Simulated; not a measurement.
## Data sheet: AlN (DFT)

AlN (zinc blende, F-43m), a = b = c = 4.4025 Å, α = β = γ = 90.00°; the cell used has 2 atoms.

Space group F-43m (No. 216), zinc blende; conventional cell a = b = c = 4.403 Å, α = β = γ = 90.00°.

Method: the unnamed program at the PBE level (PAW). Structure relaxed to zero pressure with the same functional. Other levels are named where they apply.

**Cell and energy**

```yaml
volume_per_atom: 10.67 Å³
density: 3.19 g/cm³
Formation energy from the elements (no fitted shifts): -1.34 eV/atom
```

**Electronic structure**

```yaml
band_gap: 3.31 eV (indirect)
valence_band_maximum: at Γ
conduction_band_minimum: at X (3 equivalent valleys)
smallest_direct_gap_on_the_standard_path: 3.98 eV
electron_effective_mass: 0.33, 0.33, 0.53 mₑ (principal values)
Hole effective mass, band 1 of 3 at the edge: 1.5 along [100], 4.4 along [111] (mₑ)
Hole effective mass, band 2 of 3 at the edge: 1.5 along [100], 1.5 along [110], 4.4 along [111] (mₑ)
Hole effective mass, band 3 of 3 at the edge: 0.31 along [100], 0.25 along [110], 0.24 along [111] (mₑ)
```

**Mechanics**

```yaml
Bulk modulus (Birch–Murnaghan fit): 193 GPa
Pressure derivative B′: 3.9
```

Measured values beside these (the calculation is for a static lattice, so differences also hold thermal and zero-point effects unless the basis says static lattice):

| quantity | measured | PBE | basis and source |
|---|---|---|---|
| gap (eV) | 5.34 | 3.31 | temperature not stated; as given in Daiki Deguchi, Kazunori Sato, Hiori Kino et al., Japanese Journal of Applied Physics (2016), arXiv:1512.06930 |

The cell was relaxed with PBE under the symmetry of its start. The references are the lowest solids computed at this level, not always the standard phases (solids in place of the gases).

Potentials: the earlier of the program's two PAW sets.
